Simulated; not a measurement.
**SiH3+ (triplet): correlated methods under varied settings**

Aim: run SiH3+ (triplet) at one geometry under a spread of methods and options, and see what each costs and gives.

Program: an electronic-structure code, Gaussian basis. Level of theory: the settings change from run to run. These are calculated values, not measurements.

19 further runs of the same task are left out: 5 for a known fault of the program, 8 that didn't finish, 6 set aside as unsound or not needed.

### Step 1. The geometry

The geometry is a PBE0/def2-TZVP stationary point (not a proven minimum) of the parent state, kept for this charge and spin.

4 atoms, charge 1, spin multiplicity 3.

Atoms are counted from 1 here; the program's logs count them from 0.

Bond lengths: Si1–H2 1.472 Å, Si1–H3 1.472 Å, Si1–H4 1.472 Å. Angles: H2–Si1–H3 120.0°, H2–Si1–H4 120.0°, H3–Si1–H4 120.0°.

### Step 2. MP2 on UHF/cc-pVDZ

in.yaml

```yaml
crystal:
  periodic: [false, false, false]
  atoms:
    - {symbol: Si, position_ang: [0.000000, 0.000000, 0.000000]}
    - {symbol: H, position_ang: [1.471943, 0.014227, -0.000096]}
    - {symbol: H, position_ang: [-0.748293, 1.267623, -0.002905]}
    - {symbol: H, position_ang: [-0.723650, -1.281850, 0.003001]}
basis:
  gaussian: {orbitals: cc-pVDZ}
total_charge: 1
magnetization: {spin_polarized: true, initial_magnetization: 2}
correlation: {method: mp2, electrons: all}
```

The run is started by

```sh
$ dft run in.yaml --threads 1 --pin off --events-out ev --progress --plain --max-ram 2393MiB
```

The log of the run:

```text
Functional definition: HF
  name "HF"
  cite "Fock, Z. Phys. 61, 126 (1930) doi:10.1007/BF01340294"
  parent pbe
  exchange = exact_x
  correlation = 0
311 factors; integrals over basis functions are off by at most 1.2e-3 eV
mean field evaluation 1: about -7894.6575 eV, gradient 7.9e0 eV
mean field evaluation 2: about -7894.6593 eV, gradient 7.9e0 eV
mean field evaluation 4: about -7895.4351 eV, gradient 1.1e0 eV
mean field evaluation 8: about -7895.4674 eV, gradient 5.8e-4 eV
mean field evaluation 16: about -7895.5136 eV, gradient 4.1e-2 eV
mean field evaluation 32: about -7895.4603 eV, gradient 5.2e-1 eV
mean field evaluation 64: about -7895.5138 eV, gradient 1.2e-6 eV
mean field -7895.51383768 eV, -290.1547817632 hartree, gradient 3.0e-6 eV, S^2 2.007396; 9 other end points of the search recorded, 0 dependent functions left out
reference -7895.51383768 eV, -290.1547817632 hartree; 9, 7 occupied and 24, 26 virtual orbitals, 311 factors
second order -2.29130296 eV of doubles, -0.00000000 eV of singles
Total energy: -7897.80514064 eV, -290.2389855939 hartree
```

It took 0.52 s on 1 thread of Arm Neoverse V1, shared host.

From the report: ⟨S²⟩ of the determinant 2.007 (pure triplet: 2.00).

### Step 3. CISD/def2-TZVP

in.yaml, as its differences from that of step 2:

```diff
@@ -8,5 +8,5 @@
 basis:
-  gaussian: {orbitals: cc-pVDZ}
+  gaussian: {orbitals: def2-TZVP}
 total_charge: 1
-magnetization: {spin_polarized: true, initial_magnetization: 2}
-correlation: {method: mp2, electrons: all}
+magnetization: {spin_polarized: false, initial_magnetization: 2}
+correlation: {active_space: {ras: {orbitals: [2, 2, 46], electrons: 6, max_holes: 2, max_particles: 2}, fixed_orbitals: true}}
```

Launched as before.

The log of the run:

```text
Functional definition: HF
  name "HF"
  cite "Fock, Z. Phys. 61, 126 (1930) doi:10.1007/BF01340294"
  parent pbe
  exchange = exact_x
  correlation = 0
364 factors; integrals over basis functions are off by at most 1.7e-3 eV
mean field evaluation 1: about -7894.7923 eV, gradient 9.7e0 eV
mean field evaluation 2: about -7894.8113 eV, gradient 9.7e0 eV
mean field evaluation 4: about -7895.4355 eV, gradient 5.3e-1 eV
mean field evaluation 8: about -7895.4368 eV, gradient 4.7e-4 eV
mean field evaluation 16: about -7895.4368 eV, gradient 6.4e-6 eV
mean field evaluation 32: about -7895.4091 eV, gradient 5.4e-1 eV
mean field evaluation 64: about -7895.4368 eV, gradient 1.6e-3 eV
mean field -7895.73984204 eV, -290.1630872704 hartree, gradient 3.1e-6 eV, S^2 2.000000; 5 other end points of the search recorded, 0 dependent functions left out
reference -7895.73984204 eV, -290.1630872704 hartree; 9, 7 occupied and 46, 48 virtual orbitals, 364 factors
state -7898.90539379 eV, -290.2794191513 hartree
Total energy: -7898.90539379 eV, -290.2794191513 hartree
```

Wall time 2.2 s (1 thread of Arm Neoverse V1, shared host).

From the report: 42,952 determinants.

### Step 4. CASSCF(4,4)/cc-pVDZ

in.yaml

```yaml
crystal:
  periodic: [false, false, false]
  atoms:
    - {symbol: Si, position_ang: [0.000000, 0.000000, 0.000000]}
    - {symbol: H, position_ang: [1.471943, 0.014227, -0.000096]}
    - {symbol: H, position_ang: [-0.748293, 1.267623, -0.002905]}
    - {symbol: H, position_ang: [-0.723650, -1.281850, 0.003001]}
basis:
  gaussian: {orbitals: cc-pVDZ}
total_charge: 1
magnetization: {spin_polarized: false, initial_magnetization: 2}
hamiltonian: {pseudopotentials: {relativity: scalar}}
correlation: {active_space: {window: {electrons: 4, orbitals: 4}, states: [{multiplicity: 3, weights: [1, 1, 1]}, {multiplicity: 5, weights: [1]}]}}
output: {forces: true}
```

Same command.

The log of the run, cut to the lines that bear on the results:

```text
Functional definition: HF
  name "HF"
  cite "Fock, Z. Phys. 61, 126 (1930) doi:10.1007/BF01340294"
  parent pbe
[...]
612 factors; integrals over basis functions are off by at most 2.4e-7 eV
[...]
mean field -7910.20553792 eV, -290.6946917886 hartree, gradient 9.2e-7 eV, S^2 2.000000; 5 other end points of the search recorded, 0 dependent functions left out
reference -7910.20553792 eV, -290.6946917886 hartree; 9, 7 occupied and 24, 26 virtual orbitals, 612 factors
state -7910.41217269 eV, -290.7022854765 hartree
state -7909.54635866 eV, -290.6704673977 hartree
state -7906.40978451 eV, -290.5552004238 hartree
state -7903.18825934 eV, -290.4368115575 hartree
[...]
WARN: the results are in doubt because the forces break the atoms' symmetry
Total energy: -7907.38914380 eV, -290.5911912138 hartree
Relativity: scalar
Atom 0 at     0.000000     0.000000     0.000000 Å, force    -1.230790     2.084982    -0.004778 eV/Å
Atom 1 at     1.471943     0.014227    -0.000096 Å, force     4.550457     0.786961    -0.002018 eV/Å
Atom 2 at    -0.748293     1.267623    -0.002905 Å, force    -0.432029     0.731866    -0.001677 eV/Å
Atom 3 at    -0.723650    -1.281850     0.003001 Å, force    -2.887638    -3.603809     0.008474 eV/Å
Dipole moment:     0.038464    -0.065159     0.000149 e Å
In doubt: the forces break the atoms' symmetry
```

Wall time 0.97 s (1 thread of Arm Neoverse V1, shared host).

From the report: 36 determinants; active occupations (of the averaged states) 1.47, 1.23, 0.78, 0.52. Mind the lines of doubt at the end of the log.

### Step 5. CASCI(2,5)/cc-pVDZ

in.yaml, as its differences from that of step 4:

```diff
@@ -11,4 +11,2 @@
 magnetization: {spin_polarized: false, initial_magnetization: 2}
-hamiltonian: {pseudopotentials: {relativity: scalar}}
-correlation: {active_space: {window: {electrons: 4, orbitals: 4}, states: [{multiplicity: 3, weights: [1, 1, 1]}, {multiplicity: 5, weights: [1]}]}}
-output: {forces: true}
+correlation: {active_space: {window: {electrons: 2, orbitals: 5}, fixed_orbitals: true, states: [{multiplicity: 3, weights: [0.5, 0.5, 1]}], root: 0}}
```

Same command.

The log of the run:

```text
Functional definition: HF
  name "HF"
  cite "Fock, Z. Phys. 61, 126 (1930) doi:10.1007/BF01340294"
  parent pbe
  exchange = exact_x
  correlation = 0
612 factors; integrals over basis functions are off by at most 2.4e-7 eV
mean field evaluation 1: about -7894.6157 eV, gradient 8.8e0 eV
mean field evaluation 2: about -7894.6174 eV, gradient 8.8e0 eV
mean field evaluation 4: about -7895.1650 eV, gradient 3.1e-1 eV
mean field evaluation 8: about -7895.1656 eV, gradient 6.1e-5 eV
mean field evaluation 16: about -7895.3052 eV, gradient 1.0e0 eV
mean field evaluation 32: about -7895.1656 eV, gradient 1.9e-5 eV
mean field evaluation 64: about -7895.4439 eV, gradient 9.0e-7 eV
mean field -7895.44389458 eV, -290.1522114016 hartree, gradient 9.0e-7 eV, S^2 2.000000; 5 other end points of the search recorded, 0 dependent functions left out
reference -7895.44389458 eV, -290.1522114016 hartree; 9, 7 occupied and 24, 26 virtual orbitals, 612 factors
state -7895.44389458 eV, -290.1522114016 hartree
state -7891.14677466 eV, -289.9942951572 hartree
state -7889.76107173 eV, -289.9433715139 hartree
Total energy: -7895.44389458 eV, -290.1522114016 hartree
```

Wall time 0.48 s (1 thread of Arm Neoverse V1, shared host).

From the report: 8 determinants; active occupations (of the averaged states) 1.00, 0.50, 0.25, 0.25, 0.00. With so small a space the active step adds no correlation: the energy is the mean field's.

### Step 6. CCSD(T) on ROHF/cc-pVDZ

in.yaml, as its differences from that of step 5:

```diff
@@ -11,2 +11,3 @@
 magnetization: {spin_polarized: false, initial_magnetization: 2}
-correlation: {active_space: {window: {electrons: 2, orbitals: 5}, fixed_orbitals: true, states: [{multiplicity: 3, weights: [0.5, 0.5, 1]}], root: 0}}
+correlation: {method: ccsd_t, electrons: all}
+scf: {lower_state_search: light}
```

The command is unchanged.

The log of the run, cut to the lines that bear on the results:

```text
Functional definition: HF
  name "HF"
  cite "Fock, Z. Phys. 61, 126 (1930) doi:10.1007/BF01340294"
  parent pbe
[...]
311 factors; integrals over basis functions are off by at most 1.2e-3 eV
[...]
mean field -7895.44385462 eV, -290.1522099334 hartree, gradient 9.0e-7 eV, S^2 2.000000; 6 other end points of the search recorded, 0 dependent functions left out
[...]
determinant -7895.44385462 eV, -290.1522099334 hartree, with singles and doubles -7898.54029405 eV, -290.2660019836 hartree
determinant -7895.16553613 eV, -290.1419819172 hartree, with singles and doubles -7898.56498257 eV, -290.2669092698 hartree
determinant -7895.44385462 eV, -290.1522099334 hartree, with singles and doubles -7898.55664391 eV, -290.2666028298 hartree
determinant -7895.16553613 eV, -290.1419819172 hartree, with singles and doubles -7898.56517085 eV, -290.2669161891 hartree
reference -7895.16553613 eV, -290.1419819172 hartree; 9, 7 occupied and 24, 26 virtual orbitals, 311 factors
second order -2.55062728 eV of doubles, -0.13365170 eV of singles
cycle   1  -3.39963743 eV  change   -2.7e-6 eV  update   1.1e-6
perturbative correction -0.08462566 eV, -0.0031099357 hartree
Total energy: -7898.64979922 eV, -290.2700262241 hartree
```

It took 2.7 s on 1 thread of Arm Neoverse V1, shared host.

From the report: correlation -3.4843 eV; T1 0.017; largest double amplitude 0.10.

### Step 7. NEVPT4(SD)(4,7)/cc-pVDZ

in.yaml, as its differences from that of step 6:

```diff
@@ -11,3 +11,2 @@
 magnetization: {spin_polarized: false, initial_magnetization: 2}
-correlation: {method: ccsd_t, electrons: all}
-scf: {lower_state_search: light}
+correlation: {method: fic_nevpt4_sd, electrons: outside_noble_gas, active_space: {window: {electrons: 4, orbitals: 7}, states: [{multiplicity: 3, weights: [1, 0.5, 1]}]}}
```

Same command.

The log of the run, cut to the lines that bear on the results:

```text
Functional definition: HF
  name "HF"
  cite "Fock, Z. Phys. 61, 126 (1930) doi:10.1007/BF01340294"
  parent pbe
[...]
612 factors; integrals over basis functions are off by at most 2.4e-7 eV
[...]
mean field -7895.44389475 eV, -290.1522114081 hartree, gradient 1.4e-6 eV, S^2 2.000000; 5 other end points of the search recorded, 0 dependent functions left out
reference -7895.44389475 eV, -290.1522114081 hartree; 9, 7 occupied and 24, 26 virtual orbitals, 612 factors
state -7896.34546896 eV, -290.1853436490 hartree
state -7894.98276827 eV, -290.1352653223 hartree
state -7892.52729152 eV, -290.0450282161 hartree
state -7896.34546896 eV, -290.1853436490 hartree; corrected -7898.39425750 eV, -290.2606352391 hartree
state -7894.98276827 eV, -290.1352653223 hartree; corrected -7897.88164122 eV, -290.2417969383 hartree
state -7892.52729152 eV, -290.0450282161 hartree; corrected -7894.63545919 eV, -290.1225019491 hartree
Total energy: -7896.78821492 eV, -290.2016142629 hartree
```

Run time: 6.5 s. Hardware: 1 thread of Arm Neoverse V1, shared host.

From the report: 220 determinants; active occupations (of the averaged states) 1.73, 1.19, 0.64, 0.40, 0.03, 0.01, 0.01.

### Step 8. The runs in one table

 † marks a result that the program doubts.

```tsv
level	correlated	functions	energy (eV)	time
MP2 on UHF/cc-pVDZ	all	33	-7897.8051	0.52 s
CISD/def2-TZVP	outside noble gas	55	-7898.9054	2.2 s
CASSCF(4,4)/cc-pVDZ (mean of several states, relativity set) †		33	-7907.3891	0.97 s
CASCI(2,5)/cc-pVDZ (lowest root of an average)		33	-7895.4439	0.48 s
CCSD(T) on ROHF/cc-pVDZ	all	33	-7898.6498	2.7 s
NEVPT4(SD)(4,7)/cc-pVDZ (mean of several states)	outside noble gas	33	-7896.7882	6.5 s
```

### Step 9. Summary of results

| quantity | value |
| --- | --- |
| runs | 6 |
| quickest | CASCI(2,5)/cc-pVDZ (lowest root of an average), 0.48 s |
| slowest | NEVPT4(SD)(4,7)/cc-pVDZ (mean of several states), 6.5 s |

Total energies in different bases, with other cores or another treatment of relativity can't be set against each other. NEVPT4(SD)(4,7)/cc-pVDZ (mean of several states) took 14 times as long as CASCI(2,5)/cc-pVDZ (lowest root of an average); the jobs differ in more than the method.
